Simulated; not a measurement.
A calculation on 1T (CdI2-type) SnSe2 returned lattice constant a 3.838 Å, lattice parameter c 6.003 Å.

For reference: lattice parameter c 6.14 Å (measured, temperature not stated, no zero-point or thermal correction; as tabulated in Gonzalez and Oleynik (2016), arXiv:1609.04381).

Which level of theory produced these numbers?
A) PBE-D4
B) r²SCAN0
C) HSE06
D) HSE06-D3(BJ)

A, PBE-D4

The others give: HSE06-D3(BJ) 3.781 Å, 5.967 Å; r²SCAN0 3.810 Å, 6.558 Å; HSE06 3.825 Å, 6.898 Å.

Unless a cell is named, each level is at its own relaxed cell (HSE06 29.13, HSE06-D3(BJ) 24.62, PBE-D4 25.52, r²SCAN0 27.48 Å³/atom).

Caveats: the cell comes from a level without a dispersion term, which matters for the spacing of layers, chains or molecules (r²SCAN0, HSE06). The program's density-functional and Hartree–Fock values are scalar-relativistic unless marked +SOC, with PAW data made under PBE.
